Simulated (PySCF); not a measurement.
## Reproducing measurements on 2-oxetanone

**What was measured.**

NIST CCCBDB Release 22 (SRD 101), experimental dipoles lists, for the gas: dipole moment (microwave Stark effect) 4.18 D.

The results are set against them at the end.

Compound: 2-oxetanone, C3H4O2.
SMILES with atom numbers: `[O:1]=[C:2]1[CH2:3][CH2:4][O:5]1` (hydrogens: H6, H7 on C3; H8, H9 on C4)

Geometry (GFN2-xTB, Å), atoms numbered from 1 in this order:
```xyz
9
C3H4O2 angstrom
O      2.2734   -0.5570   -0.1788
C      1.0980   -0.4069   -0.1248
C      0.1466    0.7341    0.1935
C     -0.9220   -0.3298   -0.0817
O      0.1038   -1.3021   -0.3548
H      0.2058    1.1035    1.2134
H      0.1872    1.5662   -0.5037
H     -1.5489   -0.1680   -0.9591
H     -1.5304   -0.6339    0.7707
```

Runs made with PySCF (gas phase, on this GFN2-xTB geometry; no spin–orbit coupling):

```tsv
level	job	basis functions
PBE0/pcSseg-1	shieldings, charges and field gradients	105
LDA/pcSseg-1, grid level 3	shieldings, ring-centre shieldings, charges and field gradients	105
PBE0/def2-TZVP, grid level 1	shieldings, ring-centre shieldings	179
PW91/pcJ-1, energy threshold 1e-07 Eh, start guess atom	shieldings, ring-centre shieldings	175
PBE0/def2-SVPD	8 singlets by full TDDFT, 3 Tamm–Dancoff triplets, polarisability	138
wB97X/pcJ-1, level shift 0.3 Eh	25 singlets by full TDDFT, polarisability	175
B3LYP/pcJ-1	spin–spin couplings from 9 perturbed nuclei	175
```

Results beside the measurements:

**Dipole moment.** Measured: 4.18 D (NIST CCCBDB Release 22 (SRD 101), experimental dipoles).

```json
{"level": "PBE0/pcSseg-1", "computed (D)": "4.27", "computed − measured (D)": "+0.09", "% (from the printed values)": "+2"}
{"level": "LDA/pcSseg-1", "computed (D)": "4.16", "computed − measured (D)": "-0.02", "% (from the printed values)": "0"}
{"level": "PBE0/def2-TZVP", "computed (D)": "4.18", "computed − measured (D)": "0.00", "% (from the printed values)": "0"}
{"level": "PW91/pcJ-1", "computed (D)": "4.05", "computed − measured (D)": "-0.13", "% (from the printed values)": "-3"}
{"level": "PBE0/def2-SVPD", "computed (D)": "4.30", "computed − measured (D)": "+0.12", "% (from the printed values)": "+3"}
{"level": "wB97X/pcJ-1", "computed (D)": "4.40", "computed − measured (D)": "+0.22", "% (from the printed values)": "+5"}
{"level": "B3LYP/pcJ-1", "computed (D)": "4.27", "computed − measured (D)": "+0.09", "% (from the printed values)": "+2"}
```

Closest is PBE0/def2-TZVP (0.00 D), furthest wB97X/pcJ-1 (+0.22 D); one molecule doesn't rank methods. The computed dipoles belong to one fixed geometry; measured ones are averaged over vibrations unless marked μe. Magnitudes are compared, not signs.

No measured geometry was used, and the causes of the misses weren't examined.

Wall time of the runs with 9 atoms in the input: PBE0/def2-TZVP NMR shielding, 6 s; PBE0/pcSseg-1 NMR shielding, 6 s; LDA/pcSseg-1 NMR shielding, 6.5 s; PW91/pcJ-1 NMR shielding, 8.8 s; TDDFT PBE0/def2-SVPD, 9.2 s; B3LYP/pcJ-1 indirect spin-spin coupling, 17 s; TDDFT wB97X/pcJ-1, 18 s. They ran on one thread of Arm Neoverse V2 (where recorded). This isn't a like-for-like benchmark. Some hosts were shared with other jobs.
